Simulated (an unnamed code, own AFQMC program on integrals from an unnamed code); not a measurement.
**LiNa− (doublet): quantum Monte Carlo beside coupled cluster, aug-cc-pVDZ**

Aim: compute LiNa− (doublet) with auxiliary-field quantum Monte Carlo on the same integrals as coupled cluster, and set the energies side by side.

The runs use the unnamed code, Gaussian basis, and an in-house AFQMC program on its integrals; all values are calculated; aug-cc-pVDZ, frozen cores.

The runs, in order: Full CI; PBE (unrestricted); r2SCAN (unrestricted); PBE0 (unrestricted); B3LYP (unrestricted); wB97M-V (unrestricted); B2PLYP (unrestricted); CCSD(T) on UHF; Full CI; Full CI (quartet); CCSD(T) on UHF; CCSD(T) on UHF; PBE (unrestricted); r2SCAN (unrestricted); PBE0 (unrestricted); B3LYP (unrestricted); wB97M-V (unrestricted); B2PLYP (unrestricted); Phaseless AFQMC, CISD trial on UHF; Free-projection AFQMC, CISD trial on UHF; CCSD(T) on ROHF; Full CI; Phaseless AFQMC, CISD trial on ROHF; Phaseless AFQMC, single-determinant trial on ROHF.

2 further runs of the same task are left out: 2 that didn't finish.

## Step 1: The geometry

The geometry is a PBE0/def2-TZVPD stationary point (not a proven minimum).

2 atoms, charge -1, spin multiplicity 2.

Atoms are counted from 1 here; the program's logs count them from 0.

No contacts short enough for the rule that draws bonds.

## Step 2: Full CI

File in.yaml:

```yaml
crystal:
  periodic: [false, false, false]
  atoms:
    - {symbol: Li, position_ang: [0.000000, 0.000000, 0.000000]}
    - {symbol: Na, position_ang: [0.000000, 0.000000, 3.318000]}
basis:
  gaussian: {orbitals: aug-cc-pVDZ}
total_charge: -1
magnetization: {spin_polarized: false, initial_magnetization: 1}
correlation: {method: fci, electrons: outside_noble_gas}
```

The run is started by

```bash
$ dft run in.yaml --threads 1 --pin off --events-out ev --progress --plain --max-ram 1843MiB
```

Standard output, shortened:

```text
Functional definition: HF
  name "HF"
  cite "Fock, Z. Phys. 61, 126 (1930) doi:10.1007/BF01340294"
  parent pbe
[...]
800 factors; integrals over basis functions are off by at most 1.9e-7 eV
[...]
mean field -4606.68485999 eV, -169.2925460814 hartree, gradient 4.2e-6 eV, S^2 0.750000; 19 other end points of the search recorded, 0 dependent functions left out
[...]
determinant -4606.68485999 eV, -169.2925460814 hartree, with singles and doubles -4607.69888066 eV, -169.3298106539 hartree
determinant -4606.68439280 eV, -169.2925289126 hartree, with singles and doubles -4607.71465549 eV, -169.3303903680 hartree
[...]
determinant -4606.68439280 eV, -169.2925289126 hartree, with singles and doubles -4607.70529789 eV, -169.3300464826 hartree
determinant -4606.64250956 eV, -169.2909897319 hartree, with singles and doubles -4607.70097618 eV, -169.3298876627 hartree
6 core orbitals not correlated: weight in the atoms' cores, before any rotation towards them, 1.000 or more for the frozen orbitals, at most 0.000 for the correlated occupied ones
reference -4606.68485999 eV, -169.2925460814 hartree; 2, 1 occupied and 42, 43 virtual orbitals, 800 factors
state -4607.76034903 eV, -169.3320695749 hartree
6 core orbitals not correlated: weight in the atoms' cores, before any rotation towards them, 1.000 or more for the frozen orbitals, at most 0.000 for the correlated occupied ones
state -4607.76052443 eV, -169.3320760207 hartree
Total energy: -4607.76052443 eV, -169.3320760207 hartree
```

Run time: 2.6 s. Hardware: 1 thread of AMD EPYC 9R45 (Zen 5), shared host.

From the report: 11,240 determinants, symmetry A1.

## Step 3: PBE (unrestricted)

in.yaml, as its differences from that of step 2:

```diff
@@ -8,3 +8,4 @@
 total_charge: -1
-magnetization: {spin_polarized: false, initial_magnetization: 1}
-correlation: {method: fci, electrons: outside_noble_gas}
+magnetization: {spin_polarized: true, initial_magnetization: 1}
+hamiltonian: {xc: {name: PBE}}
+output: {orbitals: {seedname: orbitals}}
```

Launched as before.

Standard output, shortened:

```text
Functional definition: PBE
  name "PBE"
  cite "Perdew, Burke & Ernzerhof, Phys. Rev. Lett. 77, 3865 (1996) doi:10.1103/PhysRevLett.77.3865"
  parent pbe
[...]
477 factors; their error is unknown
[...]
mean field -4616.94427054 eV, -169.6695724650 hartree, gradient 1.2e-5 eV, S^2 0.805452; 12 other end points of the search recorded, 0 dependent functions left out
reference -4616.94432030 eV, -169.6695742936 hartree; 8, 7 occupied and 42, 43 virtual orbitals, 477 factors
Total energy: -4616.94432030 eV, -169.6695742936 hartree
```

Wall time 4.1 s (1 thread of AMD EPYC 9R45 (Zen 5), shared host).

From the report: ⟨S²⟩ of the determinant 0.805 (pure doublet: 0.75).

## Step 4: r2SCAN (unrestricted)

in.yaml, as its differences from that of step 3:

```diff
@@ -9,3 +9,2 @@
 magnetization: {spin_polarized: true, initial_magnetization: 1}
-hamiltonian: {xc: {name: PBE}}
-output: {orbitals: {seedname: orbitals}}
+hamiltonian: {xc: {name: r2SCAN}}
```

Launched as before.

Standard output, shortened:

```text
Functional definition: r2SCAN
  name "r2SCAN"
  cite "Furness, Kaplan, Ning, Perdew & Sun, J. Phys. Chem. Lett. 11, 8208 (2020) doi:10.1021/acs.jpclett.0c02405"
  cite "Furness, Kaplan, Ning, Perdew & Sun, J. Phys. Chem. Lett. 11, 9248 (2020) doi:10.1021/acs.jpclett.0c03077"
  parent r2scan
[...]
477 factors; their error is unknown
[...]
mean field -4619.65784393 eV, -169.7692944478 hartree, gradient 2.0e-5 eV, S^2 0.869393; 11 other end points of the search recorded, 0 dependent functions left out
reference -4619.65816871 eV, -169.7693063832 hartree; 8, 7 occupied and 42, 43 virtual orbitals, 477 factors
Total energy: -4619.65816871 eV, -169.7693063832 hartree
```

It took 7.5 s on 1 thread of AMD EPYC 9R45 (Zen 5), shared host.

From the report: ⟨S²⟩ of the determinant 0.869 (pure doublet: 0.75).

## Step 5: PBE0 (unrestricted)

in.yaml, as its differences from that of step 4:

```diff
@@ -9,2 +9,3 @@
 magnetization: {spin_polarized: true, initial_magnetization: 1}
-hamiltonian: {xc: {name: r2SCAN}}
+hamiltonian: {xc: {name: PBE0}}
+output: {orbitals: {seedname: orbitals}}
```

Same command.

Standard output, shortened:

```text
Functional definition: PBE0
  name "PBE0"
  cite "Adamo & Barone, J. Chem. Phys. 110, 6158 (1999) doi:10.1063/1.478522"
  cite "Perdew, Burke & Ernzerhof, Phys. Rev. Lett. 77, 3865 (1996) doi:10.1103/PhysRevLett.77.3865"
  parent pbe
[...]
482 factors; their error is unknown
[...]
mean field -4617.46475761 eV, -169.6887000121 hartree, gradient 4.4e-6 eV, S^2 0.844785; 11 other end points of the search recorded, 0 dependent functions left out
reference -4617.46479858 eV, -169.6887015177 hartree; 8, 7 occupied and 42, 43 virtual orbitals, 482 factors
Total energy: -4617.46479858 eV, -169.6887015177 hartree
```

Wall time 4 s (1 thread of AMD EPYC 9R45 (Zen 5), shared host).

From the report: ⟨S²⟩ of the determinant 0.845 (pure doublet: 0.75).

## Step 6: B3LYP (unrestricted)

in.yaml, as its differences from that of step 5:

```diff
@@ -9,3 +9,2 @@
 magnetization: {spin_polarized: true, initial_magnetization: 1}
-hamiltonian: {xc: {name: PBE0}}
-output: {orbitals: {seedname: orbitals}}
+hamiltonian: {xc: {name: B3LYP}}
```

The command is unchanged.

Standard output, shortened:

```text
Functional definition: B3LYP
  name "B3LYP"
  cite "Stephens, Devlin, Chabalowski & Frisch, J. Phys. Chem. 98, 11623 (1994) doi:10.1021/j100096a001"
  cite "Becke, Phys. Rev. A 38, 3098 (1988) doi:10.1103/PhysRevA.38.3098"
  cite "Lee, Yang & Parr, Phys. Rev. B 37, 785 (1988) doi:10.1103/PhysRevB.37.785"
  cite "Vosko, Wilk & Nusair, Can. J. Phys. 58, 1200 (1980) doi:10.1139/p80-159"
[...]
477 factors; their error is unknown
[...]
mean field -4621.28425547 eV, -169.8290639694 hartree, gradient 2.5e-5 eV, S^2 0.799799; 12 other end points of the search recorded, 0 dependent functions left out
reference -4621.28442888 eV, -169.8290703421 hartree; 8, 7 occupied and 42, 43 virtual orbitals, 477 factors
Total energy: -4621.28442888 eV, -169.8290703421 hartree
```

Run time: 4.1 s. Hardware: 1 thread of AMD EPYC 9R45 (Zen 5), shared host.

From the report: ⟨S²⟩ of the determinant 0.800 (pure doublet: 0.75).

## Step 7: wB97M-V (unrestricted)

in.yaml, as its differences from that of step 6:

```diff
@@ -9,2 +9,3 @@
 magnetization: {spin_polarized: true, initial_magnetization: 1}
-hamiltonian: {xc: {name: B3LYP}}
+hamiltonian: {xc: {name: wB97M-V}}
+output: {orbitals: {seedname: orbitals}}
```

Launched as before.

Standard output, shortened:

```text
Functional definition: wB97M-V
  name "wB97M-V"
  cite "Mardirossian & Head-Gordon, J. Chem. Phys. 144, 214110 (2016) doi:10.1063/1.4952647"
  cite "Becke, J. Chem. Phys. 107, 8554 (1997) doi:10.1063/1.475007"
  cite "Vydrov & Van Voorhis, J. Chem. Phys. 133, 244103 (2010) doi:10.1063/1.3521275"
  # Of w^i u^j: cxij and so on, Table III.
[...]
  gx(w, u) = 1 - cx + cx01*u + cx10*w
[...]
      + integral(e_c_pw_mod_opposite_spin*gos(b97_w_opposite, b97_u_opposite)) + vv10(b, c)
477 factors; their error is unknown
241 factors; integrals over basis functions are off by at most 8.5e-5 eV
[...]
mean field -4619.67558957 eV, -169.7699465881 hartree, gradient 2.3e-5 eV, S^2 0.758884; 4 other end points of the search recorded, 0 dependent functions left out
reference -4619.67525792 eV, -169.7699344004 hartree; 8, 7 occupied and 42, 43 virtual orbitals, 477 factors
Total energy: -4619.67525792 eV, -169.7699344004 hartree
```

Wall time 6.5 s (1 thread of AMD EPYC 9R45 (Zen 5), shared host); peak memory 0.28 GiB.

From the report: ⟨S²⟩ of the determinant 0.759 (pure doublet: 0.75).

## Step 8: B2PLYP (unrestricted)

in.yaml, as its differences from that of step 7:

```diff
@@ -9,3 +9,3 @@
 magnetization: {spin_polarized: true, initial_magnetization: 1}
-hamiltonian: {xc: {name: wB97M-V}}
-output: {orbitals: {seedname: orbitals}}
+hamiltonian: {xc: {name: B2PLYP}}
+correlation: {electrons: outside_noble_gas}
```

Launched as before.

Standard output, shortened:

```text
Functional definition: B2PLYP
  name "B2PLYP"
  cite "Grimme, J. Chem. Phys. 124, 034108 (2006) doi:10.1063/1.2148954"
  cite "Becke, Phys. Rev. A 38, 3098 (1988) doi:10.1103/PhysRevA.38.3098"
  cite "Lee, Yang & Parr, Phys. Rev. B 37, 785 (1988) doi:10.1103/PhysRevB.37.785"
[...]
451 factors; integrals over basis functions are off by at most 5.7e-4 eV
[...]
mean field -4616.69280966 eV, -169.6603314483 hartree, gradient 5.8e-6 eV, S^2 0.904136; 14 other end points of the search recorded, 0 dependent functions left out
6 core orbitals not correlated: weight in the atoms' cores, before any rotation towards them, 1.000 or more for the frozen orbitals, at most 0.000 for the correlated occupied ones
reference -4616.69291737 eV, -169.6603354065 hartree; 2, 1 occupied and 42, 43 virtual orbitals, 451 factors
second order -0.70590521 eV of doubles, -0.00000000 eV of singles
Total energy: -4616.88351178 eV, -169.6673396218 hartree
```

Wall time 7 s (1 thread of AMD EPYC 9R45 (Zen 5), shared host).

From the report: ⟨S²⟩ of the determinant 0.904 (pure doublet: 0.75).

## Step 9: CCSD(T) on UHF

in.yaml, as its differences from that of step 8:

```diff
@@ -9,3 +9,2 @@
 magnetization: {spin_polarized: true, initial_magnetization: 1}
-hamiltonian: {xc: {name: B2PLYP}}
-correlation: {electrons: outside_noble_gas}
+correlation: {method: ccsd_t, electrons: outside_noble_gas, hamiltonian_folder: ham}
```

The command is unchanged.

Standard output, shortened:

```text
Functional definition: HF
  name "HF"
  cite "Fock, Z. Phys. 61, 126 (1930) doi:10.1007/BF01340294"
  parent pbe
[...]
451 factors; integrals over basis functions are off by at most 5.7e-4 eV
[...]
mean field -4606.98898553 eV, -169.3037224891 hartree, gradient 2.0e-6 eV, S^2 1.236074; 23 other end points of the search recorded, 0 dependent functions left out
[...]
reference -4606.98898553 eV, -169.3037224891 hartree; 2, 1 occupied and 42, 43 virtual orbitals, 451 factors
second order -0.31359097 eV of doubles, -0.00000000 eV of singles
cycle   1  -0.73529383 eV  change   -1.9e-6 eV  update   4.1e-6
[...]
cycle   4  -0.73530123 eV  change   -1.3e-6 eV  update   9.0e-7
perturbative correction -0.01892794 eV, -0.0006955891 hartree
Total energy: -4607.74321470 eV, -169.3314398998 hartree
```

Run time: 2.7 s. Hardware: 1 thread of AMD EPYC 9R45 (Zen 5), shared host.

From the report: ⟨S²⟩ of the determinant 1.236 (pure doublet: 0.75); correlation -0.7542 eV; T1 0.139; largest double amplitude 0.11.

This run also writes the integrals to the folder ham.

## Step 10: Full CI

File in.yaml:

```yaml
hamiltonian:
  integrals:
    folder: ../ham
correlation: {method: fci}
```

Same command.

Standard output:

```text
Functional definition: HF
  name "HF"
  cite "Fock, Z. Phys. 61, 126 (1930) doi:10.1007/BF01340294"
  parent pbe
  exchange = exact_x
  correlation = 0
reference -4606.98898553 eV, -169.3037224891 hartree; 2, 1 occupied and 42, 43 virtual orbitals, 451 factors
state -4607.76052362 eV, -169.3320759907 hartree
Total energy: -4607.76052362 eV, -169.3320759907 hartree
```

Run time: 2 s. Hardware: 1 thread of AMD EPYC 9R45 (Zen 5), shared host.

From the report: 11,240 determinants.

## Step 11: Full CI (quartet)

File in.yaml:

```yaml
crystal:
  periodic: [false, false, false]
  atoms:
    - {symbol: Li, position_ang: [0.000000, 0.000000, 0.000000]}
    - {symbol: Na, position_ang: [0.000000, 0.000000, 3.318000]}
basis:
  gaussian: {orbitals: aug-cc-pVDZ}
total_charge: -1
magnetization: {spin_polarized: false, initial_magnetization: 3}
correlation: {method: fci, electrons: outside_noble_gas}
```

Launched as before.

Standard output, shortened:

```text
Functional definition: HF
  name "HF"
  cite "Fock, Z. Phys. 61, 126 (1930) doi:10.1007/BF01340294"
  parent pbe
[...]
800 factors; integrals over basis functions are off by at most 1.9e-7 eV
[...]
mean field -4606.40169785 eV, -169.2821400649 hartree, gradient 1.6e-6 eV, S^2 3.750000; 15 other end points of the search recorded, 0 dependent functions left out
[...]
reference -4606.40169785 eV, -169.2821400649 hartree; 3, 0 occupied and 41, 44 virtual orbitals, 800 factors
state -4606.65994084 eV, -169.2916303197 hartree
6 core orbitals not correlated: weight in the atoms' cores, before any rotation towards them, 1.000 or more for the frozen orbitals, at most 0.000 for the correlated occupied ones
state -4606.66019853 eV, -169.2916397895 hartree
Total energy: -4606.66019853 eV, -169.2916397895 hartree
```

It took 2.2 s on 1 thread of AMD EPYC 9R45 (Zen 5), shared host.

From the report: 3,330 determinants, symmetry B2.

## Step 12: CCSD(T) on UHF

File in.yaml:

```yaml
crystal:
  periodic: [false, false, false]
  atoms:
    - {symbol: Li, position_ang: [0.000000, 0.000000, 0.000000]}
    - {symbol: Na, position_ang: [0.000000, 0.000000, 3.318000]}
basis:
  gaussian: {orbitals: "def2-TZVPPD.json"}
total_charge: -1
magnetization: {spin_polarized: true, initial_magnetization: 1}
correlation: {method: ccsd_t, electrons: outside_noble_gas}
```

The command is unchanged.

Standard output, shortened:

```text
Functional definition: HF
  name "HF"
  cite "Fock, Z. Phys. 61, 126 (1930) doi:10.1007/BF01340294"
  parent pbe
[...]
495 factors; integrals over basis functions are off by at most 5.1e-4 eV
[...]
mean field -4606.95820915 eV, -169.3025914779 hartree, gradient 1.3e-6 eV, S^2 1.217522; 24 other end points of the search recorded, 0 dependent functions left out
[...]
reference -4606.95820915 eV, -169.3025914779 hartree; 2, 1 occupied and 49, 50 virtual orbitals, 495 factors
second order -0.31961224 eV of doubles, -0.00000000 eV of singles
cycle   1  -0.74129625 eV  change   -1.1e-6 eV  update   3.3e-6
[...]
cycle   3  -0.74129861 eV  change   -6.4e-7 eV  update   8.6e-7
perturbative correction -0.01653792 eV, -0.0006077572 hartree
Total energy: -4607.71604568 eV, -169.3304414565 hartree
```

Run time: 3.1 s. Hardware: 1 thread of AMD EPYC 9R45 (Zen 5), shared host.

From the report: ⟨S²⟩ of the determinant 1.218 (pure doublet: 0.75); correlation -0.7578 eV; T1 0.134; largest double amplitude 0.08.

## Step 13: CCSD(T) on UHF

in.yaml, as its differences from that of step 12:

```diff
@@ -6,3 +6,3 @@
 basis:
-  gaussian: {orbitals: "def2-TZVPPD.json"}
+  gaussian: {orbitals: "def2-QZVPPD.json"}
 total_charge: -1
```

Launched as before.

Standard output, shortened:

```text
Functional definition: HF
  name "HF"
  cite "Fock, Z. Phys. 61, 126 (1930) doi:10.1007/BF01340294"
  parent pbe
[...]
558 factors; integrals over basis functions are off by at most 9.8e-4 eV
[...]
mean field -4607.16618251 eV, -169.3102343578 hartree, gradient 3.8e-6 eV, S^2 1.237607; 18 other end points of the search recorded, 0 dependent functions left out
[...]
reference -4607.16618251 eV, -169.3102343578 hartree; 2, 1 occupied and 85, 86 virtual orbitals, 558 factors
second order -0.33901689 eV of doubles, -0.00000000 eV of singles
cycle   1  -0.75046728 eV  change   -1.5e-6 eV  update   3.5e-6
[...]
cycle   3  -0.75047105 eV  change   -1.0e-6 eV  update   1.1e-6
perturbative correction -0.01982409 eV, -0.0007285217 hartree
Total energy: -4607.93647765 eV, -169.3385421819 hartree
```

It took 11 s on 1 thread of AMD EPYC 9R45 (Zen 5), shared host; peak memory 0.49 GiB.

From the report: ⟨S²⟩ of the determinant 1.238 (pure doublet: 0.75); correlation -0.7703 eV; T1 0.139; largest double amplitude 0.06.

## Step 14: PBE (unrestricted)

File in.yaml:

```yaml
crystal:
  periodic: [false, false, false]
  atoms:
    - {symbol: Li, position_ang: [0.000000, 0.000000, 0.000000]}
    - {symbol: Na, position_ang: [0.000000, 0.000000, 3.318000]}
basis:
  gaussian: {orbitals: def2-TZVPD}
total_charge: -1
magnetization: {spin_polarized: true, initial_magnetization: 1}
hamiltonian: {xc: {name: PBE}}
output: {orbitals: {seedname: orbitals}}
```

Launched as before.

Standard output, shortened:

```text
Functional definition: PBE
  name "PBE"
  cite "Perdew, Burke & Ernzerhof, Phys. Rev. Lett. 77, 3865 (1996) doi:10.1103/PhysRevLett.77.3865"
  parent pbe
[...]
483 factors; their error is unknown
[...]
mean field -4616.97554626 eV, -169.6707218265 hartree, gradient 4.2e-5 eV, S^2 0.803662; 10 other end points of the search recorded, 0 dependent functions left out
reference -4616.97558822 eV, -169.6707233687 hartree; 8, 7 occupied and 44, 45 virtual orbitals, 483 factors
Total energy: -4616.97558822 eV, -169.6707233687 hartree
```

It took 2 s on 1 thread of AMD EPYC 9R45 (Zen 5), shared host.

From the report: ⟨S²⟩ of the determinant 0.804 (pure doublet: 0.75).

## Step 15: r2SCAN (unrestricted)

in.yaml, as its differences from that of step 14:

```diff
@@ -9,3 +9,2 @@
 magnetization: {spin_polarized: true, initial_magnetization: 1}
-hamiltonian: {xc: {name: PBE}}
-output: {orbitals: {seedname: orbitals}}
+hamiltonian: {xc: {name: r2SCAN}}
```

Launched as before.

Standard output, shortened:

```text
Functional definition: r2SCAN
  name "r2SCAN"
  cite "Furness, Kaplan, Ning, Perdew & Sun, J. Phys. Chem. Lett. 11, 8208 (2020) doi:10.1021/acs.jpclett.0c02405"
  cite "Furness, Kaplan, Ning, Perdew & Sun, J. Phys. Chem. Lett. 11, 9248 (2020) doi:10.1021/acs.jpclett.0c03077"
  parent r2scan
[...]
483 factors; their error is unknown
[...]
mean field -4619.65876332 eV, -169.7693282347 hartree, gradient 1.0e-5 eV, S^2 0.858109; 11 other end points of the search recorded, 0 dependent functions left out
reference -4619.65887369 eV, -169.7693322908 hartree; 8, 7 occupied and 44, 45 virtual orbitals, 483 factors
Total energy: -4619.65887369 eV, -169.7693322908 hartree
```

Wall time 6 s (1 thread of AMD EPYC 9R45 (Zen 5), shared host).

From the report: ⟨S²⟩ of the determinant 0.858 (pure doublet: 0.75).

## Step 16: PBE0 (unrestricted)

in.yaml, as its differences from that of step 15:

```diff
@@ -9,2 +9,3 @@
 magnetization: {spin_polarized: true, initial_magnetization: 1}
-hamiltonian: {xc: {name: r2SCAN}}
+hamiltonian: {xc: {name: PBE0}}
+output: {orbitals: {seedname: orbitals}}
```

Launched as before.

Standard output, shortened:

```text
Functional definition: PBE0
  name "PBE0"
  cite "Adamo & Barone, J. Chem. Phys. 110, 6158 (1999) doi:10.1063/1.478522"
  cite "Perdew, Burke & Ernzerhof, Phys. Rev. Lett. 77, 3865 (1996) doi:10.1103/PhysRevLett.77.3865"
  parent pbe
[...]
495 factors; their error is unknown
[...]
mean field -4617.47008456 eV, -169.6888957738 hartree, gradient 3.4e-5 eV, S^2 0.841189; 9 other end points of the search recorded, 0 dependent functions left out
reference -4617.47011603 eV, -169.6888969304 hartree; 8, 7 occupied and 44, 45 virtual orbitals, 495 factors
Total energy: -4617.47011603 eV, -169.6888969304 hartree
```

Run time: 2.3 s. Hardware: 1 thread of AMD EPYC 9R45 (Zen 5), shared host.

From the report: ⟨S²⟩ of the determinant 0.841 (pure doublet: 0.75).

## Step 17: B3LYP (unrestricted)

in.yaml, as its differences from that of step 16:

```diff
@@ -9,3 +9,2 @@
 magnetization: {spin_polarized: true, initial_magnetization: 1}
-hamiltonian: {xc: {name: PBE0}}
-output: {orbitals: {seedname: orbitals}}
+hamiltonian: {xc: {name: B3LYP}}
```

The command is unchanged.

Standard output, shortened:

```text
Functional definition: B3LYP
  name "B3LYP"
  cite "Stephens, Devlin, Chabalowski & Frisch, J. Phys. Chem. 98, 11623 (1994) doi:10.1021/j100096a001"
  cite "Becke, Phys. Rev. A 38, 3098 (1988) doi:10.1103/PhysRevA.38.3098"
  cite "Lee, Yang & Parr, Phys. Rev. B 37, 785 (1988) doi:10.1103/PhysRevB.37.785"
  cite "Vosko, Wilk & Nusair, Can. J. Phys. 58, 1200 (1980) doi:10.1139/p80-159"
[...]
483 factors; their error is unknown
[...]
mean field -4621.29474107 eV, -169.8294493083 hartree, gradient 3.1e-5 eV, S^2 0.800121; 11 other end points of the search recorded, 0 dependent functions left out
reference -4621.29491658 eV, -169.8294557583 hartree; 8, 7 occupied and 44, 45 virtual orbitals, 483 factors
Total energy: -4621.29491658 eV, -169.8294557583 hartree
```

Run time: 2.4 s. Hardware: 1 thread of AMD EPYC 9R45 (Zen 5), shared host.

From the report: ⟨S²⟩ of the determinant 0.800 (pure doublet: 0.75).

(Continued in part 2 of 2.)
